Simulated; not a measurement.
**Ag2O: computed property card**

Ag$_{2}$O:
```
Ag2O
1.0
    4.79040     0.00000     0.00000
    0.00000     4.79040     0.00000
    0.00000     0.00000     4.79040
Ag O
4 2
Direct
  0.75000   0.75000   0.75000
  0.75000   0.25000   0.25000
  0.25000   0.25000   0.75000
  0.25000   0.75000   0.25000
  0.00000   0.00000   0.00000
  0.50000   0.50000   0.50000
```

Space group Pn-3m (No. 224); conventional cell a = b = c = 4.790 Å, α = β = γ = 90.00°.

Method: plane-wave PAW HSE06. Geometry: relaxed at this level of theory. Other levels are named where they apply.

### Cell and energy

```yaml
volume_per_atom: 18.32 Å³
density: 7.00 g/cm³
```

### Electronic structure

```yaml
band_gap: 1.11 eV (direct)
valence_band_maximum: at Γ
conduction_band_minimum: at Γ
Gap with spin–orbit coupling: 0.96 eV (at the special points and the edges found without it)
```

### Mechanics

```yaml
Bulk modulus (Birch–Murnaghan fit): 72.4 GPa
Pressure derivative B′: 5.2
```

### Charges

```yaml
bader_charges: Ag +0.52, O -1.04 e
```

Measured values beside these (the calculation is for a static lattice, so differences also hold thermal and zero-point effects unless the basis says static lattice):

```tsv
quantity	measured	HSE06	basis and source
gap (eV)	1.20	1.11 (0.96 with spin–orbit coupling)	photoconductivity; temperature not stated; as given in Jiangang He, Cesare Franchini, Journal of Physics Condensed Matter (2017), arXiv:1706.08159
a (Å)	4.745	4.790	0 K or low temperature; 15 K; as given in M. K. Gupta, R. Mittal, S. L. Chaplot et al., Journal of Applied Physics (2014), arXiv:1311.4701
```

The cell was relaxed with HSE06 under the symmetry of its start. No spin polarisation was allowed. The hybrid was solved on a coarse mesh, the path and, where they were found, the r²SCAN edge points; its band edges are the extreme levels among these. Spin–orbit coupling is left out wherever it is not named.

Potentials: the later of the program's two PAW sets.
